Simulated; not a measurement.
Molecule: lithium hydride, LiH (charge 0, singlet). SMILES: [LiH]
Coordinates optimised at B3LYP-D3(BJ)/def2-TZVP:
```xyz
2

Li     0.0000     0.0000    -0.3977
H      0.0000     0.0000     1.1930
```

B3LYP/6-311+G** beside other levels, property by property. Conventions: spin-orbit terms left out; frozen cores in correlated levels; atomisation electronic, to ground-state atoms; 6-31G* and kin with 6d, 5d where marked; open shells spin-unrestricted; non-relativistic; 6-311+G** with 5d. CBS(X,Y): correlation extrapolated as X^-3; Hartree-Fock from the larger set. First-principles rows: single points at B3LYP-D3(BJ) geometries, with unscaled harmonic terms from B3LYP/6-31G* at its own minima, enthalpies of formation by atomisation with measured atoms.

Measured values: G2/97 table in ASE (Curtiss et al.); they hold spin-orbit and core effects, anharmonicity. Coupled cluster is a level with limits of its own, used here on species with T1 under 0.025 (0.045 for open shells) and stable references: CCSD(T)/CBS(def2-TZVPPD,def2-QZVPPD).

| property | B3LYP/6-311+G** | PBE/6-31G* | B3LYP/6-31G* | PBE0/def2-TZVPD | to compare with |
|---|---|---|---|---|---|
| atomisation energy (kcal/mol) | 58.2 | 52.0 | 56.8 | 52.2 | 57.6 coupled cluster |
| enthalpy of formation at 298 K (kcal/mol) | 33.1 | 39.3 | 34.5 | 39.1 | 33.3 measured |
| H-Li bond dissociation enthalpy at 298 K, to Li atom + H atom (kcal/mol) | 57.1 | 50.9 | 55.7 | 51.0 | 56.5 coupled cluster |

As the rows show:
- atomisation energy: B3LYP/6-311+G** lies 0.6 kcal/mol above coupled cluster.
- enthalpy of formation at 298 K: B3LYP/6-311+G** lies 0.2 kcal/mol below the measured value.
- H-Li bond dissociation enthalpy at 298 K, to Li atom + H atom: B3LYP/6-311+G** lies 0.6 kcal/mol above coupled cluster.

The properties are those with a value to compare with, at most eight drawn at random. No case is left out for the size of its miss. Left out are saddle points of the reference geometry, anions that the best level run finds unbound, excited spin states, species near biochemistry, cases with under five habitual levels, runs that failed or whose electronic state is in doubt, and table entries that another table contradicts.
